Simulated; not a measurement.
# BeTe, first-principles data

BeTe:
```yaml
crystal:
  lattice:
    - [0.00000, 2.80235, 2.80235]
    - [2.80235, 0.00000, 2.80235]
    - [2.80235, 2.80235, 0.00000]
  atoms:
    - { symbol: Be, position: [0.50000, 0.50000, 0.50000] }
    - { symbol: Te, position: [0.25000, 0.25000, 0.25000] }
```

Space group F-43m (No. 216), zinc blende; conventional cell a = b = c = 5.6047 Å, α = β = γ = 90.00°.

Method: the unnamed program at the PBEsol level (PAW). Structure relaxed to zero pressure with the same functional. Other levels are named where they apply.

**Cell and energy**

```
Item                                                                Result
-----------------------------------------------------  -------------------
Volume per atom                                                   22.01 Å³
Density                                                         5.15 g/cm³
Formation energy from the elements (no fitted shifts)  -34 kJ/mol of atoms
```

**Electronic structure**

```
Quantity                                                                                         Result
--------------------------------------------  ---------------------------------------------------------
Band gap                                                                             1.84 eV (indirect)
Valence-band maximum                                                                               at Γ
Conduction-band minimum                                                     at X (3 equivalent valleys)
Smallest direct gap on the standard path                                                        3.61 eV
Electron effective mass                                           0.25, 0.25, 1.4 mₑ (principal values)
Hole effective mass, band 1 of 3 at the edge   0.34 along [100], 2.6 along [110], 0.80 along [111] (mₑ)
Hole effective mass, band 2 of 3 at the edge  0.34 along [100], 0.34 along [110], 0.80 along [111] (mₑ)
Hole effective mass, band 3 of 3 at the edge  0.20 along [100], 0.13 along [110], 0.12 along [111] (mₑ)
HSE06 gap on the PBEsol cell                                                                    2.62 eV
```

**Mechanics**

```
Property                                                                                      Value
-----------------------------------------------------------  --------------------------------------
Bulk modulus (Birch–Murnaghan fit)                                                         60.3 GPa
Pressure derivative B′                                                                          4.0
Elastic constants (relaxed ions, GPa)                             C11 = 100, C12 = 40.4, C44 = 50.5
Mechanical stability                                         stable (all eigenvalues of C positive)
Hill bulk and shear moduli                                                        60.3 and 41.0 GPa
Young's modulus                                                                             100 GPa
Poisson's ratio                                                                                0.22
Debye temperature from the elastic constants                                                  332 K
Piezoelectric stress constants (proper, relaxed ions, C/m²)                  e14 = e25 = e36 = 0.18
```

Measured values beside these (the calculation is for a static lattice, so differences also hold thermal and zero-point effects unless the basis says static lattice):

| quantity | measured | PBEsol | basis and source |
|---|---|---|---|
| gap (eV) | 2.80 | 1.84 (no spin–orbit coupling); HSE06 2.62 | temperature not stated; as given in arXiv:1807.05623 |
| a (Å) | 5.626 | 5.605 | temperature not stated; as given in Fabio Bernardini, Maria Peressi, Vincenzo Fiorentini, Physical review. B, Condensed matter (2000), arXiv:cond-mat/0007180 |
| B₀ (GPa) | 67.0 | 60.3 | room temperature; as given in arXiv:2303.01780 |

Symmetry was held in the PBEsol relaxation. The volume moved by 26 % from the start of the relaxation. Signs of piezoelectric constants follow the polarity of the cell as given. The references are the lowest solids computed at this level, not always the standard phases. Scalar-relativistic: spin–orbit coupling is off unless named, which matters more the heavier the elements.

Potentials: the later of the program's two PAW sets.
